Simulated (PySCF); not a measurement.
# Thiohydroxylamine (H₃SN): electronic excitations at several levels of theory

Aim: compute the electronic excitations of Thiohydroxylamine (H₃SN) (`NS`) at several levels, and see how far they spread and what each costs.

Computed with PySCF 2.14.0, with density-fitted response routines of our own, on a single molecule in the gas phase. Atoms are numbered from 0 throughout.

**What was measured.**

From NIST CCCBDB Release 22 (SRD 101), experimental dipoles, for the gas: dipole moment 0.961 D.

How close the calculation comes is told below.

### Step 1. The molecule as given

5 atoms, charge 0, multiplicity 1; geometry from: MMFF94s. The atoms were then displaced at random by about 0.03 Å, so the start is not that level's minimum.

Bonds of the start (Å): N0–S1 1.57, N0–H2 1.08, N0–H3 1.09, S1–H4 1.34.

### Step 2. Geometry optimisation at PBE0-D3(BJ)/def2-SVP

The job: settings as JSON, then the geometry in Å.

```
{"job": {"xc": "PBE0", "basis": "def2-SVP", "d3": "d3bj", "grid": 1, "shake": 0.03, "kind": "geom"}, "charge": 0, "multiplicity": 1}
N     -0.482770     0.008050     0.231080
S      0.864950    -0.657070    -0.206880
H     -1.381020    -0.578560     0.101420
H     -0.661770     0.861010    -0.425910
H      1.735460     0.256100     0.238170
```

On the command line:

```sh
$ OMP_NUM_THREADS=1 python probes_run.py task.json out
```

One launch serves the whole session: the jobs run in the order shown.

Log:

```text
step   0  E = -454.31725104  max force = 0.141831
step   1  E = -454.34455215  max force = 0.016953
step   2  E = -454.34730737  max force = 0.006186
step   3  E = -454.34956553  max force = 0.013511
step   4  E = -454.35010400  max force = 0.004983
step   5  E = -454.35023322  max force = 0.003881
step   6  E = -454.35030721  max force = 0.002313
step   7  E = -454.35032781  max force = 0.000440
step   8  E = -454.35032908  max force = 0.000118
optimisation converged
```

Run time: 3.1 s. Hardware: 1 thread of Intel Xeon 6975P-C, shared host; peak memory 0.26 GiB.

The steps of the relaxation:

```tsv
step	energy from step 0 (eV)	largest force component (eV/Å)
0	0.0000	7.2932
1	-0.7429	0.8718
2	-0.8179	0.3181
3	-0.8793	0.6948
4	-0.8940	0.2562
5	-0.8975	0.1996
6	-0.8995	0.1189
7	-0.9001	0.0226
8	-0.9001	0.0061
```

Close pairs (by a distance rule), those that changed most:

```tsv
bond	before (Å)	after (Å)	change (Å)
N0–S1	1.565	1.714	+0.148
N0–H3	1.091	1.017	-0.075
N0–H2	1.081	1.017	-0.064
S1–H4	1.338	1.356	+0.018
```

The final coordinates are the input of the step that follows.

```tsv
at the end point	value
point group (found at 0.08 Å tolerance)	Cs
rotational constants (GHz, main isotopes)	146.4, 14.271, 14.004
dipole moment (D)	0.96
```

### Step 3. Ultraviolet spectrum: PBE0/aug-cc-pVDZ

The job: settings as JSON, then the geometry in Å.

```
{"job": {"kind": "uv", "xc": "PBE0", "basis": "aug-cc-pVDZ"}, "charge": 0, "multiplicity": 1}
N     -0.527211     0.146254     0.123741
S      0.961513    -0.465798    -0.464370
H     -1.156567    -0.612509     0.372388
H     -0.972544     0.740232    -0.570959
H      1.769658     0.081351     0.477080
```

With the program's defaults for keys left out, this is: TDDFT PBE0/aug-cc-pVDZ, vertical, gas phase, core orbitals frozen in the response.

Log:

```text
coarse grid: 4552 points
cycle   1  E = -454.5148944267  dE =  8.259e-02  |g| = 2.303e-01  |ddm| = 3.672e+00
cycle   2  E = -454.5137271738  dE =  1.167e-03  |g| = 2.616e-01  |ddm| = 7.691e-01
cycle   3  E = -454.5285193944  dE = -1.479e-02  |g| = 5.326e-02  |ddm| = 3.917e-01
cycle   4  E = -454.5292288854  dE = -7.095e-04  |g| = 9.040e-03  |ddm| = 8.853e-02
cycle   5  E = -454.5292512449  dE = -2.236e-05  |g| = 2.378e-03  |ddm| = 2.435e-02
cycle   6  E = -454.5292528235  dE = -1.579e-06  |g| = 4.322e-04  |ddm| = 5.413e-03
final grid: 38856 points
cycle   7  E = -454.5348691569  dE = -5.064e-06  |g| = 6.279e-03  |ddm| = 4.531e-02
cycle   8  E = -454.5348565385  dE =  1.262e-05  |g| = 9.764e-03  |ddm| = 2.091e-02
cycle   9  E = -454.5348780487  dE = -2.151e-05  |g| = 3.938e-04  |ddm| = 1.242e-02
cycle  10  E = -454.5348780943  dE = -4.553e-08  |g| = 8.103e-05  |ddm| = 9.808e-04
cycle  11  E = -454.5348780961  dE = -1.817e-09  |g| = 2.308e-05  |ddm| = 1.664e-04
cycle  12  E = -454.5348780962  dE = -1.741e-10  |g| = 4.243e-06  |ddm| = 3.983e-05
converged SCF energy = -454.5348780962

Static polarisability (au): isotropic 32.583, principal 29.395 29.749 38.604

Singlet excitations
state   eV       nm        f      main configurations
  1   5.1531    240.6   0.00316   H->L 0.91
  2   5.7120    217.1   0.02821   H-1->L 0.97
  3   5.9780    207.4   0.03350   H->L+1 0.98
  4   6.5361    189.7   0.00200   H->L+2 0.88
  5   6.5729    188.6   0.02298   H-1->L+1 0.96
  6   6.9235    179.1   0.01765   H->L+3 0.99
  7   7.1453    173.5   0.05511   H-1->L+2 0.94
  8   7.2946    170.0   0.00000   H-1->L+3 0.98
  9   7.6259    162.6   0.00006   H->L+4 0.98
 10   8.2403    150.5   0.03758   H-1->L+4 0.98

Triplet excitations (Tamm-Dancoff, eV): 4.6070 5.0541 5.5250 6.2084
```

Run time: 1.4 s. Hardware: 1 thread of Intel Xeon 6975P-C, shared host; peak memory 0.32 GiB.

Frontier orbitals and where they lie:

```tsv
orbital	eV	atoms
HOMO−3	-12.64	S1 39 %, N0 38 %, H4 16 %
HOMO−2	-11.21	S1 57 %, N0 31 %, H4 7 %
HOMO−1	-7.61	N0 59 %, S1 26 %, H4 6 %
HOMO	-7.09	S1 82 %, N0 10 %, H4 5 %
LUMO	-0.48	S1 29 %, H2 26 %, H3 26 %
LUMO+1	0.15	H4 61 %, S1 27 %, N0 9 %
LUMO+2	0.80	S1 42 %, H3 16 %, H2 16 %
```

With each of the 10 states as a Gaussian band of 0.4 eV half-width at 1/e, the curve within the window shown has maxima at 211 nm (ε 2,300), 176 nm (ε 3,000), 150 nm (ε 1,500) L/(mol cm). Beyond the last state computed it falls off for lack of states. The curve at chosen wavelengths:

| nm | ε (L/mol/cm) |
| --- | --- |
| 145 | 867 |
| 150 | 1520 |
| 155 | 1056 |
| 160 | 577 |
| 165 | 1133 |
| 170 | 2335 |
| 175 | 2988 |
| 181 | 2596 |
| 186 | 2013 |
| 191 | 1627 |
| 196 | 1556 |
| 201 | 1800 |
| 206 | 2145 |
| 211 | 2292 |
| 216 | 2106 |
| 221 | 1673 |
| 226 | 1177 |
| 231 | 759 |
| 236 | 470 |
| 242 | 268 |
| 247 | 173 |
| 252 | 113 |
| 257 | 73 |
| 262 | 44 |
| 267 | 26 |
| 272 | 14 |

Further results of this job:

```tsv
property	computed	measured
dipole moment (D)	1.09	0.96
polarisability (Å³)	4.83	–
HOMO–LUMO gap (eV)	6.61	–
−ε(HOMO) (eV)	7.09	–
```

Measured: gas; NIST CCCBDB Release 22 (SRD 101), experimental dipoles.

### Step 4. Excited states and response: PBE0/aug-cc-pVTZ

The job: settings as JSON, then the geometry in Å.

```
{"job": {"kind": "uv", "xc": "PBE0", "basis": "aug-cc-pVTZ"}, "charge": 0, "multiplicity": 1}
N     -0.527211     0.146254     0.123741
S      0.961513    -0.465798    -0.464370
H     -1.156567    -0.612509     0.372388
H     -0.972544     0.740232    -0.570959
H      1.769658     0.081351     0.477080
```

Level: TDDFT PBE0/aug-cc-pVTZ, vertical, gas phase, core orbitals frozen in the response.

Log:

```text
coarse grid: 4552 points
cycle   1  E = -454.5471953349  dE =  6.508e-02  |g| = 2.436e-01  |ddm| = 3.843e+00
cycle   2  E = -454.5455455359  dE =  1.650e-03  |g| = 2.814e-01  |ddm| = 7.552e-01
cycle   3  E = -454.5616503965  dE = -1.610e-02  |g| = 5.638e-02  |ddm| = 3.874e-01
cycle   4  E = -454.5623634112  dE = -7.130e-04  |g| = 1.489e-02  |ddm| = 8.869e-02
cycle   5  E = -454.5624157108  dE = -5.230e-05  |g| = 2.592e-03  |ddm| = 2.083e-02
cycle   6  E = -454.5624172335  dE = -1.523e-06  |g| = 6.678e-04  |ddm| = 4.214e-03
final grid: 38856 points
cycle   7  E = -454.5659049345  dE = -1.622e-05  |g| = 6.982e-03  |ddm| = 6.244e-02
cycle   8  E = -454.5658918282  dE =  1.311e-05  |g| = 1.039e-02  |ddm| = 1.944e-02
cycle   9  E = -454.5659142832  dE = -2.245e-05  |g| = 6.937e-04  |ddm| = 1.230e-02
cycle  10  E = -454.5659143896  dE = -1.065e-07  |g| = 1.371e-04  |ddm| = 9.901e-04
cycle  11  E = -454.5659143946  dE = -4.976e-09  |g| = 3.101e-05  |ddm| = 2.276e-04
cycle  12  E = -454.5659143949  dE = -2.785e-10  |g| = 6.472e-06  |ddm| = 4.868e-05
converged SCF energy = -454.5659143949

Static polarisability (au): isotropic 33.463, principal 30.483 30.616 39.289

Singlet excitations
state   eV       nm        f      main configurations
  1   5.1067    242.8   0.00295   H->L 0.90
  2   5.7088    217.2   0.02743   H-1->L 0.96
  3   5.9742    207.5   0.03534   H->L+1 0.97
  4   6.4679    191.7   0.00257   H->L+2 0.85, H->L 0.09
  5   6.5882    188.2   0.02119   H-1->L+1 0.94
  6   6.8547    180.9   0.01575   H->L+3 0.98
  7   7.1027    174.6   0.04968   H-1->L+2 0.93
  8   7.2634    170.7   0.00011   H-1->L+3 0.95
  9   7.3626    168.4   0.00012   H->L+4 0.94
 10   7.9634    155.7   0.03174   H-1->L+4 0.98

Triplet excitations (Tamm-Dancoff, eV): 4.5228 5.0373 5.5129 6.2200
```

Run time: 3.4 s. Hardware: 1 thread of Intel Xeon 6975P-C, shared host; peak memory 0.51 GiB.

This run: HOMO -7.09 eV, LUMO -0.50 eV; lowest singlet 5.11 eV.

### Step 5. TDDFT and polarisability: PBE0/def2-TZVPD

The job: settings as JSON, then the geometry in Å.

```
{"job": {"kind": "uv", "xc": "PBE0", "basis": "def2-TZVPD"}, "charge": 0, "multiplicity": 1}
N     -0.527211     0.146254     0.123741
S      0.961513    -0.465798    -0.464370
H     -1.156567    -0.612509     0.372388
H     -0.972544     0.740232    -0.570959
H      1.769658     0.081351     0.477080
```

With the program's defaults for keys left out, this is: TDDFT PBE0/def2-TZVPD, vertical, gas phase, core orbitals frozen in the response.

Log:

```text
coarse grid: 4552 points
cycle   1  E = -454.5495030337  dE =  6.237e-02  |g| = 2.504e-01  |ddm| = 1.515e+00
cycle   2  E = -454.5479449130  dE =  1.558e-03  |g| = 2.816e-01  |ddm| = 3.724e-01
cycle   3  E = -454.5640768309  dE = -1.613e-02  |g| = 6.055e-02  |ddm| = 1.891e-01
cycle   4  E = -454.5648859743  dE = -8.091e-04  |g| = 1.608e-02  |ddm| = 4.929e-02
cycle   5  E = -454.5649427542  dE = -5.678e-05  |g| = 2.535e-03  |ddm| = 1.413e-02
cycle   6  E = -454.5649439711  dE = -1.217e-06  |g| = 7.095e-04  |ddm| = 2.677e-03
final grid: 38856 points
cycle   7  E = -454.5619149562  dE = -1.338e-05  |g| = 7.261e-03  |ddm| = 2.467e-02
cycle   8  E = -454.5619019177  dE =  1.304e-05  |g| = 1.044e-02  |ddm| = 9.680e-03
cycle   9  E = -454.5619241200  dE = -2.220e-05  |g| = 8.970e-04  |ddm| = 5.990e-03
cycle  10  E = -454.5619242805  dE = -1.605e-07  |g| = 1.353e-04  |ddm| = 6.747e-04
cycle  11  E = -454.5619242851  dE = -4.649e-09  |g| = 3.349e-05  |ddm| = 1.348e-04
cycle  12  E = -454.5619242855  dE = -3.270e-10  |g| = 6.488e-06  |ddm| = 3.078e-05
converged SCF energy = -454.5619242855

Static polarisability (au): isotropic 33.375, principal 30.476 30.525 39.124

Singlet excitations
state   eV       nm        f      main configurations
  1   5.0942    243.4   0.00154   H->L 0.94
  2   5.7701    214.9   0.03080   H-1->L 0.98
  3   6.1583    201.3   0.03410   H->L+1 0.98
  4   6.7589    183.4   0.01523   H->L+2 0.81, H->L+4 0.14
  5   6.8318    181.5   0.02036   H-1->L+1 0.96
  6   7.1348    173.8   0.02543   H->L+3 0.98
  7   7.3558    168.6   0.00254   H->L+4 0.82, H->L+2 0.16
  8   7.3919    167.7   0.05781   H-1->L+2 0.85, H-1->L+4 0.11
  9   7.5987    163.2   0.00046   H-1->L+3 0.97
 10   8.0161    154.7   0.01434   H-1->L+4 0.85, H-1->L+2 0.12

Triplet excitations (Tamm-Dancoff, eV): 4.4609 5.0261 5.5933 6.3790
```

It took 2 s on 1 thread of Intel Xeon 6975P-C, shared host; peak memory 0.38 GiB.

This run: HOMO -7.07 eV, LUMO -0.37 eV; lowest singlet 5.09 eV.

### Step 6. Ultraviolet spectrum: PBE0/6-31+G*

The job: settings as JSON, then the geometry in Å.

```
{"job": {"kind": "uv", "xc": "PBE0", "basis": "6-31+G*"}, "charge": 0, "multiplicity": 1}
N     -0.527211     0.146254     0.123741
S      0.961513    -0.465798    -0.464370
H     -1.156567    -0.612509     0.372388
H     -0.972544     0.740232    -0.570959
H      1.769658     0.081351     0.477080
```

Method: TDDFT PBE0/6-31+G*, vertical, gas phase, core orbitals frozen in the response.

Log:

```text
coarse grid: 4552 points
cycle   1  E = -454.5095272929  dE =  8.284e-02  |g| = 2.339e-01  |ddm| = 2.082e+00
cycle   2  E = -454.5104601939  dE = -9.329e-04  |g| = 2.479e-01  |ddm| = 6.499e-01
cycle   3  E = -454.5239657209  dE = -1.351e-02  |g| = 5.692e-02  |ddm| = 2.659e-01
cycle   4  E = -454.5247386337  dE = -7.729e-04  |g| = 8.475e-03  |ddm| = 6.837e-02
cycle   5  E = -454.5247589783  dE = -2.034e-05  |g| = 2.457e-03  |ddm| = 1.682e-02
cycle   6  E = -454.5247607243  dE = -1.746e-06  |g| = 3.028e-04  |ddm| = 3.794e-03
final grid: 38856 points
cycle   7  E = -454.4955729252  dE = -4.090e-06  |g| = 6.439e-03  |ddm| = 1.525e-02
cycle   8  E = -454.4955608473  dE =  1.208e-05  |g| = 9.785e-03  |ddm| = 1.380e-02
cycle   9  E = -454.4955826730  dE = -2.183e-05  |g| = 4.639e-04  |ddm| = 8.204e-03
cycle  10  E = -454.4955827385  dE = -6.549e-08  |g| = 6.538e-05  |ddm| = 7.184e-04
cycle  11  E = -454.4955827397  dE = -1.185e-09  |g| = 1.739e-05  |ddm| = 9.383e-05
cycle  12  E = -454.4955827398  dE = -9.607e-11  |g| = 1.959e-06  |ddm| = 4.051e-05
converged SCF energy = -454.4955827398

Static polarisability (au): isotropic 26.297, principal 23.410 23.708 31.775

Singlet excitations
state   eV       nm        f      main configurations
  1   5.2013    238.4   0.00621   H->L 0.96
  2   5.7926    214.0   0.04550   H-1->L 0.98
  3   6.2421    198.6   0.04930   H->L+1 1.00
  4   6.8342    181.4   0.03140   H-1->L+1 0.98
  5   7.0785    175.2   0.01428   H->L+2 0.93
  6   7.6672    161.7   0.00501   H->L+3 0.73, H-1->L+2 0.25
  7   7.6969    161.1   0.11202   H-1->L+2 0.69, H->L+3 0.25
  8   7.8613    157.7   0.00001   H->L+4 0.94
  9   8.0236    154.5   0.00085   H-1->L+3 0.96
 10   8.4634    146.5   0.03819   H-1->L+4 0.94

Triplet excitations (Tamm-Dancoff, eV): 4.5988 5.0351 5.6999 6.4009
```

It took 0.87 s on 1 thread of Intel Xeon 6975P-C, shared host; peak memory 0.38 GiB.

In short: HOMO -7.10 eV, LUMO -0.34 eV; lowest singlet 5.20 eV.

### Step 7. Run by run: electronic excitations

Excitations and ground-state properties, with basis size and wall time:

```tsv
run	lowest singlet (eV)	brightest (eV)	f	gap (eV)	α (Å³)	μ (D)	functions	time
PBE0/aug-cc-pVDZ	5.15	7.15	0.055	6.61	4.83	1.09	77	1.4 s
PBE0/aug-cc-pVTZ	5.11	7.10	0.050	6.59	4.96	1.10	165	3.4 s
PBE0/def2-TZVPD	5.09	7.39	0.058	6.70	4.95	1.12	110	2 s
PBE0/6-31+G*	5.20	7.70	0.112	6.77	3.90	1.06	46	0.87 s
```

Measured dipole: 0.96 D (gas; NIST CCCBDB Release 22 (SRD 101), experimental dipoles).

### Step 8. What came out

| quantity | value |
| --- | --- |
| point group | Cs |
| rotational constants (main isotopes) | 146.43, 14.27, 14.00 GHz |
| lowest singlet (PBE0/aug-cc-pVDZ) | 5.15 eV (241 nm), f = 0.003 |
| brightest single state of those computed | state 7, 7.15 eV, f = 0.055 |
| lowest triplet | 4.61 eV |
| range of the lowest singlet | 5.09 to 5.20 eV |

Single values in the summary come from the first run of each kind that ended normally (PBE0/aug-cc-pVDZ), which need not be the best level. The start was shaken at random, so part of the energy gained undoes that. Over 8 steps the energy fell by 0.900 eV; of the close pairs, N0–S1 changed most, 1.565 to 1.714 Å. The first singlet state (HOMO→LUMO 0.91) lies at 5.15 eV and is weak; of the 10 states computed, the strongest absorption comes from state 7 at 7.15 eV (the last state computed is bright too, and its partners may lie past the list). The lowest triplet lies 0.55 eV below the lowest singlet (triplets in Tamm-Dancoff, singlets in full TDDFT). States above −ε(HOMO) lie where TDDFT describes them poorly and they hang on the basis; the brightest is among them. The dipole moment, 1.09 D, compares with 0.96 D measured. The lowest singlet runs from 5.09 eV (PBE0/def2-TZVPD) to 5.20 eV (PBE0/6-31+G*), while the orbital gap spans 6.59 to 6.77 eV. The lowest state need not be the same one in every run. For the measured dipole, PBE0/6-31+G* misses least (0.10 D, 0.87 s) and PBE0/def2-TZVPD most (0.16 D, 2 s). One molecule ranks no method: errors cancel, and vibration and temperature are missing from all runs.
